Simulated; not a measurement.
# AlSiH (triplet): correlated methods under varied settings at scale of all distances = 1.307, part 2 of 2

Gaussian basis; the settings change from run to run.

## Step 7: MRCISD+Q(relaxed)(4,3)/6-31G

in.yaml reads:

```yaml
crystal:
  periodic: [false, false, false]
  atoms:
    - {symbol: Si, position_ang: [0.000000, 0.000000, 2.729800]}
    - {symbol: Al, position_ang: [0.000000, 0.000000, -0.320041]}
    - {symbol: H, position_ang: [0.000000, 0.000000, -2.409759]}
basis:
  gaussian: {orbitals: 6-31G}
magnetization: {spin_polarized: false, initial_magnetization: 2}
correlation: {method: fic_mrcisd_q_relaxed, electrons: outside_noble_gas, active_space: {window: {electrons: 4, orbitals: 3}}}
scf: {lower_state_search: light}
```

The run is started by

```console
$ dft run in.yaml --threads 1 --pin off --events-out ev --progress --plain --max-ram 2393MiB
```

Log, shortened:

```text
Functional definition: HF
  name "HF"
  cite "Fock, Z. Phys. 61, 126 (1930) doi:10.1007/BF01340294"
  parent pbe
[...]
310 factors; integrals over basis functions are off by at most 1.2e-4 eV
[...]
mean field -14456.03804914 eV, -531.2495996513 hartree, gradient 3.3e-6 eV, S^2 2.000000; 10 other end points of the search recorded, 0 dependent functions left out
reference -14456.03804914 eV, -531.2495996513 hartree; 15, 13 occupied and 13, 15 virtual orbitals, 310 factors
state -14456.03804914 eV, -531.2495996513 hartree
contracted CI cycle   1: correlation 0.00000000 eV, 0.0000000000 hartree, residual 7.32e0 eV
contracted CI cycle   2: correlation -2.00208039 eV, -0.0735750974 hartree, residual 1.57e0 eV
contracted CI cycle   3: correlation -2.13278801 eV, -0.0783785136 hartree, residual 6.66e-1 eV
contracted CI cycle   4: correlation -2.16005056 eV, -0.0793803940 hartree, residual 3.73e-1 eV
contracted CI cycle   5: correlation -2.16719706 eV, -0.0796430228 hartree, residual 1.75e-1 eV
contracted CI cycle   6: correlation -2.16872970 eV, -0.0796993465 hartree, residual 8.62e-2 eV
contracted CI cycle   7: correlation -2.16907617 eV, -0.0797120789 hartree, residual 4.14e-2 eV
contracted CI cycle   8: correlation -2.16915818 eV, -0.0797150927 hartree, residual 1.78e-2 eV
contracted CI cycle   9: correlation -2.16917349 eV, -0.0797156554 hartree, residual 7.97e-3 eV
contracted CI cycle  10: correlation -2.16917625 eV, -0.0797157569 hartree, residual 3.28e-3 eV
contracted CI cycle  11: correlation -2.16917666 eV, -0.0797157718 hartree, residual 1.22e-3 eV
state -14456.03804914 eV, -531.2495996513 hartree; corrected -14458.49364605 eV, -531.3398411735 hartree
WARN: 1 active orbitals are nearly empty or full. The corrections depend on them more than the energy does, and are more stable in an active space without them
Total energy: -14458.49364605 eV, -531.3398411735 hartree
```

It took 1.3 s on 1 thread of Arm Neoverse V1, shared host.

From the report: 2 determinants; active occupations 2.00, 1.00, 1.00. The report marks this result as in doubt.

## Step 8: CCSDT/6-31G

in.yaml: that of step 7 with these lines changed.

```diff
@@ -9,3 +9,4 @@
 magnetization: {spin_polarized: false, initial_magnetization: 2}
-correlation: {method: fic_mrcisd_q_relaxed, electrons: outside_noble_gas, active_space: {window: {electrons: 4, orbitals: 3}}}
-scf: {lower_state_search: light}
+hamiltonian: {xc: {name: r2SCAN}}
+correlation: {method: ccsdt, electrons: outside_noble_gas}
+scf: {lower_state_search: off}
```

Same command.

Log, shortened:

```text
Functional definition: r2SCAN
  name "r2SCAN"
  cite "Furness, Kaplan, Ning, Perdew & Sun, J. Phys. Chem. Lett. 11, 8208 (2020) doi:10.1021/acs.jpclett.0c02405"
  cite "Furness, Kaplan, Ning, Perdew & Sun, J. Phys. Chem. Lett. 11, 9248 (2020) doi:10.1021/acs.jpclett.0c03077"
  parent r2scan
[...]
548 factors; integrals over basis functions are off by at most 5.9e-8 eV
[...]
mean field -14483.51663633 eV, -532.2594191048 hartree, gradient 4.3e-6 eV, S^2 2.000000; 0 other end points of the search recorded, 0 dependent functions left out
10 core orbitals not correlated: weight in the atoms' cores, before any rotation towards them, 1.000 or more for the frozen orbitals, at most 0.000 for the correlated occupied ones
reference -14455.41315352 eV, -531.2266351609 hartree; 5, 3 occupied and 13, 15 virtual orbitals, 548 factors
second order -1.99201440 eV of doubles, -0.30201189 eV of singles
cycle   1  -2.56970915 eV  change   -2.7e-1 eV  update   9.9e-2
[...]
cycle  23  -3.01396767 eV  change   -4.6e-8 eV  update   6.5e-7
Total energy: -14458.42712119 eV, -531.3373964298 hartree
Checks for a lower state left out: stability, starts, cluster_reference, orbital_swaps, neighbouring_geometries, increment
```

It took 2.5 s on 1 thread of Arm Neoverse V1, shared host.

From the report: correlation -3.0140 eV; T1 0.035; largest double amplitude 0.15. The orbitals are Kohn-Sham ones, so correlation energy and T1 don't compare with those on Hartree-Fock orbitals.

## Step 9: CCSDT(Q) on ROHF/6-31G

in.yaml: that of step 8 with these lines changed.

```diff
@@ -9,4 +9,4 @@
 magnetization: {spin_polarized: false, initial_magnetization: 2}
-hamiltonian: {xc: {name: r2SCAN}}
-correlation: {method: ccsdt, electrons: outside_noble_gas}
-scf: {lower_state_search: off}
+correlation: {method: ccsdt_q, electrons: outside_noble_gas}
+scf: {lower_state_search: light}
+output: {forces: true}
```

Same command.

Log, shortened:

```text
Functional definition: HF
  name "HF"
  cite "Fock, Z. Phys. 61, 126 (1930) doi:10.1007/BF01340294"
  parent pbe
[...]
548 factors; integrals over basis functions are off by at most 5.9e-8 eV
[...]
mean field -14456.03808112 eV, -531.2496008265 hartree, gradient 1.9e-6 eV, S^2 2.000000; 13 other end points of the search recorded, 0 dependent functions left out
[...]
determinant -14456.03808112 eV, -531.2496008265 hartree, with singles and doubles -14458.37732732 eV, -531.3355665390 hartree
determinant -14454.97352130 eV, -531.2104789748 hartree, with singles and doubles -14457.31947514 eV, -531.2966911883 hartree
determinant -14453.97212932 eV, -531.1736784981 hartree, with singles and doubles -14456.56791720 eV, -531.2690719433 hartree
determinant -14453.47184075 eV, -531.1552932324 hartree, with singles and doubles -14456.35889187 eV, -531.2613904044 hartree
[...]
10 core orbitals not correlated: weight in the atoms' cores, before any rotation towards them, 1.000 or more for the frozen orbitals, at most 0.000 for the correlated occupied ones
reference -14456.03808112 eV, -531.2496008265 hartree; 5, 3 occupied and 13, 15 virtual orbitals, 548 factors
second order -1.46701255 eV of doubles, -0.01646155 eV of singles
cycle   1  -1.94139882 eV  change   -4.6e-1 eV  update   9.3e-2
[...]
cycle  24  -2.44967489 eV  change   -3.8e-7 eV  update   3.0e-7
perturbative correction -0.00578765 eV, -0.0002126924 hartree
[...]
Total energy: -14458.49354366 eV, -531.3398374107 hartree
Atom 0 at     0.000000     0.000000     2.729800 Å, force     0.000000     0.000000    -1.009474 eV/Å
Atom 1 at     0.000000     0.000000    -0.320041 Å, force    -0.000000     0.000000    -0.599262 eV/Å
Atom 2 at     0.000000     0.000000    -2.409759 Å, force    -0.000000     0.000000     1.608736 eV/Å
Dipole moment:    -0.000000     0.000000    -0.155434 e Å
```

Run time: 14 s. Hardware: 1 thread of Arm Neoverse V1, shared host.

From the report: correlation -2.4555 eV; T1 0.059; largest double amplitude 0.15.

## Step 10: CCSDT/def2-mTZVP

in.yaml reads:

```yaml
crystal:
  periodic: [false, false, false]
  atoms:
    - {symbol: Si, position_ang: [0.000000, 0.000000, 2.729800]}
    - {symbol: Al, position_ang: [0.000000, 0.000000, -0.320041]}
    - {symbol: H, position_ang: [0.000000, 0.000000, -2.409759]}
basis:
  gaussian: {orbitals: def2-mTZVP}
magnetization: {spin_polarized: true, initial_magnetization: 2}
hamiltonian: {xc: {name: PBE0}}
correlation: {method: ccsdt, electrons: outside_noble_gas}
accuracy: high
```

Launched as before.

Log, shortened:

```text
Functional definition: PBE0
  name "PBE0"
  cite "Adamo & Barone, J. Chem. Phys. 110, 6158 (1999) doi:10.1063/1.478522"
  cite "Perdew, Burke & Ernzerhof, Phys. Rev. Lett. 77, 3865 (1996) doi:10.1103/PhysRevLett.77.3865"
  parent pbe
[...]
741 factors; integrals over basis functions are off by at most 3.5e-9 eV
[...]
mean field -14479.78204509 eV, -532.1221754084 hartree, gradient 6.3e-8 eV, S^2 2.017799; 4 other end points of the search recorded, 0 dependent functions left out
10 core orbitals not correlated: weight in the atoms' cores, before any rotation towards them, 1.000 or more for the frozen orbitals, at most 0.000 for the correlated occupied ones
reference -14456.75036517 eV, -531.2757767828 hartree; 5, 3 occupied and 32, 34 virtual orbitals, 741 factors
second order -2.79650247 eV of doubles, -0.20651560 eV of singles
cycle   1  -3.39210660 eV  change   -3.9e-1 eV  update   9.9e-2
[...]
cycle  39  -3.91740073 eV  change   4.0e-10 eV  update  4.4e-10
Total energy: -14460.66776590 eV, -531.4197386043 hartree
```

Run time: 15 s. Hardware: 1 thread of Arm Neoverse V1, shared host.

From the report: ⟨S²⟩ of the determinant 2.018 (pure triplet: 2.00); correlation -3.9174 eV; T1 0.013; largest double amplitude 0.15. The orbitals are Kohn-Sham ones, so correlation energy and T1 don't compare with those on Hartree-Fock orbitals.

## Step 11: All runs side by side

Where basis and cores are those of an earlier FCI/6-31G run (-14458.4947 eV), and the state is the same kind, the miss against it is given. † marks a result that the program doubts.

| level | correlated | functions | energy (eV) | from FCI (meV) | time |
| --- | --- | --- | --- | --- | --- |
| CCSDT on ROHF/6-31G | valence | 28 | -14458.4878 | 7.0 | 3.5 s |
| MRCISD+Q(6,7)/6-31G (lowest root of an average) | all | 28 | -14458.6487 |  | 3 s |
| MRCISD+Q(2,3)/6-31G † | outside noble gas | 28 | -14458.4600 | 34.7 | 0.3 s |
| CASSCF(2,6)/6-31G (excited root 2 of an average) |  | 28 | -14455.0119 |  | 1.5 s |
| CCSDT on UHF/6-31G | valence | 28 | -14458.4879 | 6.8 | 7.5 s |
| MRCISD+Q(relaxed)(4,3)/6-31G † | outside noble gas | 28 | -14458.4936 | 1.1 | 1.3 s |
| CCSDT/6-31G (on r2SCAN orbitals) | outside noble gas | 28 | -14458.4271 | 67.6 | 2.5 s |
| CCSDT(Q) on ROHF/6-31G | outside noble gas | 28 | -14458.4935 | 1.2 | 14 s |
| CCSDT/def2-mTZVP (on PBE0 orbitals) | outside noble gas | 47 | -14460.6678 |  | 15 s |

## Step 12: What came out

This closing draws on all 2 parts.

| quantity | value |
| --- | --- |
| runs | 9 |
| quickest | MRCISD+Q(2,3)/6-31G †, 0.3 s |
| slowest | CCSDT/def2-mTZVP (on PBE0 orbitals), 15 s |

Total energies in different bases, with other cores or another treatment of relativity can't be set against each other. CCSDT/def2-mTZVP (on PBE0 orbitals) took 50 times as long as MRCISD+Q(2,3)/6-31G †; the jobs differ in more than the method. Among the correlated runs with a miss given, it spans +1 to +68 meV. Cores frozen from Kohn-Sham orbitals shift the total energy.
